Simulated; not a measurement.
According to r²SCAN (plane waves, PAW), CuI in the zinc blende structure (F-43m) relaxes to a = 6.023 Å. I has 4 nearest neighbours from 2.61 Å (tetrahedral); Cu has 4 nearest neighbours from 2.61 Å (tetrahedral). Against the elements it lies at -0.19 eV/atom, with no fitted shifts.

The Kohn–Sham gap is 1.67 eV (direct). The valence maximum lies at Γ and the conduction minimum at Γ. HSE06 on the same cell gives 2.67 eV. Gap from r²SCAN with spin–orbit coupling: 1.52 eV. The electron mass is 0.18 mₑ (isotropic).

The bulk modulus is 43.8 GPa. The relaxed-ion elastic constants in GPa are C11 = 55.9, C12 = 37.7, C44 = 22.8. The elastic constants imply a Debye temperature near 183 K. Perturbation theory gives ε∞ = 5.70. Letting the ions move raises it to ε0 = 7.05. Born charges are I -1.04, Cu +1.04 e. The phonon dispersion is stable (no imaginary branch). Without the LO–TO term the highest mode at Γ lies at 130 cm⁻¹. Bader charges are I -0.38, Cu +0.38 e.

Measured, for comparison: gap (eV) 3.12 [temperature not stated; as given in arXiv:2211.14644] against 1.67 (1.52 with spin–orbit coupling); HSE06 2.67; a (Å) 6.053 [temperature not stated; as given in arXiv:2305.18931] against 6.023; B₀ (GPa) 36.6 [temperature not stated; as given in Abhijith M. Gopakumar, M. K. Gupta, R. Mittal et al., Physical Chemistry Chemical Physics (2017), arXiv:1612.07068] against 43.8. The calculation is for a static lattice.

Symmetry was held in the r²SCAN relaxation. No spin polarisation was allowed. The references are the lowest solids computed at this level, not always the standard phases. Spin–orbit coupling is left out wherever it is not named.

Potentials: the later of the program's two PAW sets.
